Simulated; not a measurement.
# BSiH5 (singlet): correlated methods under varied settings at distance B1–H4 along a hydrogen transfer = 1.194 Å, part 2 of 2

Gaussian basis; the settings change from run to run. The steps go on from the part before.

### Step 7. BCCD(T) on RHF/6-31G*

File in.yaml:

```yaml
crystal:
  periodic: [false, false, false]
  atoms:
    - {symbol: B, position_ang: [-2.323226, 0.040114, 0.000000]}
    - {symbol: H, position_ang: [-2.919959, 1.073685, 0.000000]}
    - {symbol: H, position_ang: [-2.919959, -0.993457, 0.000000]}
    - {symbol: H, position_ang: [-1.129760, 0.040114, 0.000000]}
    - {symbol: Si, position_ang: [1.026774, 0.040114, 0.000000]}
    - {symbol: H, position_ang: [1.638955, -0.834170, 1.090012]}
    - {symbol: H, position_ang: [1.638955, -0.834170, -1.090012]}
basis:
  gaussian: {orbitals: "6-31G*"}
magnetization: {spin_polarized: false}
correlation: {method: bccd_t, electrons: outside_noble_gas}
accuracy: high
scf: {omitted_lower_state_checks: [cluster_reference]}
```

On the command line:

```sh
$ dft run in.yaml --threads 1 --pin off --events-out ev --progress --plain --max-ram 2393MiB
```

Log:

```text
Functional definition: HF
  name "HF"
  cite "Fock, Z. Phys. 61, 126 (1930) doi:10.1007/BF01340294"
  parent pbe
  exchange = exact_x
  correlation = 0
these checks for a lower state are left out or cut short: cluster_reference
908 factors; integrals over basis functions are off by at most 3.5e-9 eV
mean field evaluation 1: about -8608.0884 eV, gradient 1.3e1 eV
mean field evaluation 2: about -8608.0918 eV, gradient 1.3e1 eV
mean field evaluation 4: about -8608.9624 eV, gradient 6.3e-1 eV
mean field evaluation 8: about -8608.9652 eV, gradient 2.9e-4 eV
mean field -8608.96516269 eV, -316.3736343628 hartree, gradient 1.9e-8 eV, S^2 0.000000; 0 other end points of the search recorded, 0 dependent functions left out; unrestricted orbitals would lower it
6 core orbitals not correlated: weight in the atoms' cores, before any rotation towards them, 1.000 or more for the frozen orbitals, at most 0.000 for the correlated occupied ones
reference -8608.96516269 eV, -316.3736343628 hartree; 6, 6 occupied and 32, 32 virtual orbitals, 908 factors
second order -3.99370645 eV of doubles, -0.00000000 eV of singles
cycle   1  -4.80841133 eV  change   -8.1e-1 eV  update   7.4e-2
cycle   2  -5.14030125 eV  change   -3.3e-1 eV  update   2.9e-2
cycle   3  -5.15435627 eV  change   -1.4e-2 eV  update   9.0e-3
cycle   4  -5.15285623 eV  change    1.5e-3 eV  update   3.5e-3
cycle   5  -5.15288613 eV  change   -3.0e-5 eV  update   1.5e-3
cycle   6  -5.15297349 eV  change   -8.7e-5 eV  update   6.7e-4
cycle   7  -5.15289193 eV  change    8.2e-5 eV  update   3.7e-4
cycle   8  -5.15293832 eV  change   -4.6e-5 eV  update   1.9e-4
cycle   9  -5.15296215 eV  change   -2.4e-5 eV  update   9.3e-5
cycle  10  -5.15293639 eV  change    2.6e-5 eV  update   3.8e-5
cycle  11  -5.15293680 eV  change   -4.1e-7 eV  update   1.7e-5
cycle  12  -5.15293050 eV  change    6.3e-6 eV  update   7.1e-6
cycle  13  -5.15293238 eV  change   -1.9e-6 eV  update   1.9e-6
cycle  14  -5.15293255 eV  change   -1.7e-7 eV  update   5.4e-7
cycle  15  -5.15293247 eV  change    8.4e-8 eV  update   1.8e-7
cycle  16  -5.15293243 eV  change    4.4e-8 eV  update   8.4e-8
cycle  17  -5.15293239 eV  change    3.3e-8 eV  update   4.5e-8
cycle  18  -5.15293238 eV  change    1.2e-8 eV  update   2.3e-8
cycle  19  -5.15293220 eV  change    1.8e-7 eV  update   1.0e-7
cycle  20  -5.15293217 eV  change    3.6e-8 eV  update   3.3e-8
cycle  21  -5.15293217 eV  change   -6.8e-9 eV  update   9.5e-9
cycle  22  -5.15293218 eV  change   -5.2e-9 eV  update   3.7e-9
cycle  23  -5.15293218 eV  change   -1.5e-9 eV  update   1.4e-9
cycle  24  -5.15293218 eV  change  -2.3e-10 eV  update  6.1e-10
perturbative correction -0.11099348 eV, -0.0040789350 hartree
Total energy: -8614.22908835 eV, -316.5670800626 hartree
Checks for a lower state left out: cluster_reference
```

It took 1.5 s on 1 thread of Arm Neoverse V1, shared host.

From the report: correlation -5.2639 eV; largest double amplitude 0.09.

### Step 8. MP2 on RHF/def2-SVP

Changes to in.yaml since step 7:

```diff
@@ -11,6 +11,5 @@
 basis:
-  gaussian: {orbitals: "6-31G*"}
+  gaussian: {orbitals: def2-SVP}
 magnetization: {spin_polarized: false}
-correlation: {method: bccd_t, electrons: outside_noble_gas}
-accuracy: high
-scf: {omitted_lower_state_checks: [cluster_reference]}
+correlation: {method: mp2, electrons: outside_noble_gas}
+scf: {lower_state_search: off}
```

Same command.

Log:

```text
Functional definition: HF
  name "HF"
  cite "Fock, Z. Phys. 61, 126 (1930) doi:10.1007/BF01340294"
  parent pbe
  exchange = exact_x
  correlation = 0
these checks for a lower state are left out or cut short: stability, starts, cluster_reference, orbital_swaps, neighbouring_geometries, increment
572 factors; integrals over basis functions are off by at most 1.4e-3 eV
mean field evaluation 1: about -8605.5408 eV, gradient 1.2e1 eV
mean field evaluation 2: about -8605.5409 eV, gradient 1.2e1 eV
mean field evaluation 4: about -8606.3939 eV, gradient 5.0e-1 eV
mean field evaluation 8: about -8606.3961 eV, gradient 2.6e-4 eV
mean field -8606.39610262 eV, -316.2792231463 hartree, gradient 2.4e-6 eV, S^2 0.000000; 0 other end points of the search recorded, 0 dependent functions left out
6 core orbitals not correlated: weight in the atoms' cores, before any rotation towards them, 1.000 or more for the frozen orbitals, at most 0.000 for the correlated occupied ones
reference -8606.39610262 eV, -316.2792231463 hartree; 6, 6 occupied and 45, 45 virtual orbitals, 572 factors
second order -5.03677910 eV of doubles, -0.00000000 eV of singles
Total energy: -8611.43288172 eV, -316.4643213643 hartree
Checks for a lower state left out: stability, starts, cluster_reference, orbital_swaps, neighbouring_geometries, increment
```

Wall time 0.21 s (1 thread of Arm Neoverse V1, shared host).

### Step 9. CCSDT(Q)/B on UHF/6-31G

Changes to in.yaml since step 8:

```diff
@@ -11,5 +11,4 @@
 basis:
-  gaussian: {orbitals: def2-SVP}
-magnetization: {spin_polarized: false}
-correlation: {method: mp2, electrons: outside_noble_gas}
-scf: {lower_state_search: off}
+  gaussian: {orbitals: 6-31G, fitting: {mean_field: def2-universal-jkfit}}
+magnetization: {spin_polarized: true, initial_magnetization: 0}
+correlation: {method: ccsdt_q_b, electrons: outside_noble_gas}
```

The command is unchanged.

Log:

```text
Functional definition: HF
  name "HF"
  cite "Fock, Z. Phys. 61, 126 (1930) doi:10.1007/BF01340294"
  parent pbe
  exchange = exact_x
  correlation = 0
293 factors; integrals over basis functions are off by at most 9.0e-2 eV
mean field evaluation 1: about -8607.0735 eV, gradient 7.9e0 eV
mean field evaluation 2: about -8607.7567 eV, gradient 2.2e0 eV
mean field evaluation 4: about -8607.8194 eV, gradient 8.8e-2 eV
mean field evaluation 8: about -8607.8379 eV, gradient 2.3e-1 eV
mean field evaluation 16: about -8607.8196 eV, gradient 1.7e-2 eV
mean field evaluation 32: about -8606.5685 eV, gradient 1.4e0 eV
mean field evaluation 64: about -8603.4743 eV, gradient 4.9e0 eV
mean field evaluation 96: about -8604.2459 eV, gradient 7.2e-3 eV
mean field -8607.83932638 eV, -316.3322606413 hartree, gradient 1.5e-6 eV, S^2 0.200912; 5 other end points of the search recorded, 0 dependent functions left out
determinant -8607.83932638 eV, -316.3322606413 hartree, with singles and doubles -8611.59079896 eV, -316.4701247160 hartree
determinant -8606.34446349 eV, -316.2773254436 hartree, with singles and doubles -8610.19823789 eV, -316.4189490404 hartree
determinant -8607.81961999 eV, -316.3315364450 hartree, with singles and doubles -8611.60597583 eV, -316.4706824554 hartree
determinant -8607.83932638 eV, -316.3322606413 hartree, with singles and doubles -8611.60316048 eV, -316.4705789935 hartree
determinant -8607.81961999 eV, -316.3315364450 hartree, with singles and doubles -8611.60570801 eV, -316.4706726135 hartree
mean field evaluation 128: about -8607.8196 eV, gradient 1.0e-6 eV
6 core orbitals not correlated: weight in the atoms' cores, before any rotation towards them, 1.000 or more for the frozen orbitals, at most 0.000 for the correlated occupied ones
reference -8607.81961999 eV, -316.3315364450 hartree; 6, 6 occupied and 20, 20 virtual orbitals, 293 factors
second order -2.80030753 eV of doubles, -0.00000000 eV of singles
cycle   1  -3.46710819 eV  change   -6.7e-1 eV  update   7.1e-2
cycle   2  -3.82934298 eV  change   -3.6e-1 eV  update   3.2e-2
cycle   3  -3.85007189 eV  change   -2.1e-2 eV  update   9.5e-3
cycle   4  -3.85256171 eV  change   -2.5e-3 eV  update   4.7e-3
cycle   5  -3.85204203 eV  change    5.2e-4 eV  update   2.1e-3
cycle   6  -3.85156141 eV  change    4.8e-4 eV  update   1.1e-3
cycle   7  -3.85157902 eV  change   -1.8e-5 eV  update   5.4e-4
cycle   8  -3.85174350 eV  change   -1.6e-4 eV  update   2.2e-4
cycle   9  -3.85175130 eV  change   -7.8e-6 eV  update   9.6e-5
cycle  10  -3.85170069 eV  change    5.1e-5 eV  update   4.4e-5
cycle  11  -3.85169560 eV  change    5.1e-6 eV  update   2.3e-5
cycle  12  -3.85169369 eV  change    1.9e-6 eV  update   1.4e-5
cycle  13  -3.85169799 eV  change   -4.3e-6 eV  update   8.0e-6
cycle  14  -3.85170497 eV  change   -7.0e-6 eV  update   4.0e-6
cycle  15  -3.85170719 eV  change   -2.2e-6 eV  update   1.9e-6
cycle  16  -3.85170746 eV  change   -2.7e-7 eV  update   1.0e-6
perturbative correction -0.00225941 eV, -0.0000830320 hartree
Total energy: -8611.67358687 eV, -316.4731671153 hartree
```

Run time: 9 s. Hardware: 1 thread of Arm Neoverse V1, shared host.

From the report: ⟨S²⟩ of the determinant 0.000 (pure singlet: 0.00); correlation -3.8540 eV; T1 0.010; largest double amplitude 0.10.

### Step 10. The runs in one table

```
                        level         correlated  functions  energy (eV)    time
                  CISD/STO-3G  outside noble gas         19   -8512.3246  0.24 s
           BCCD on RHF/STO-3G  outside noble gas         19   -8512.5054  0.27 s
CCSD/STO-3G (on PBE orbitals)  outside noble gas         19   -8512.3982  0.69 s
           CASSCF(4,3)/6-31G*                            44   -8609.4180   1.8 s
         MP2 on RHF/6-31++G**  outside noble gas         72   -8614.1053  0.96 s
        BCCD(T) on RHF/6-31G*  outside noble gas         44   -8614.2291   1.5 s
          MP2 on RHF/def2-SVP  outside noble gas         57   -8611.4329  0.21 s
      CCSDT(Q)/B on UHF/6-31G  outside noble gas         32   -8611.6736     9 s
```

### Step 11. Results

This closing draws on all 2 parts.

```
quantity                         value
    runs                             8
quickest   MP2 on RHF/def2-SVP, 0.21 s
 slowest  CCSDT(Q)/B on UHF/6-31G, 9 s
```

Total energies in different bases, with other cores or another treatment of relativity can't be set against each other. CCSDT(Q)/B on UHF/6-31G took 43 times as long as MP2 on RHF/def2-SVP; the jobs differ in more than the method.
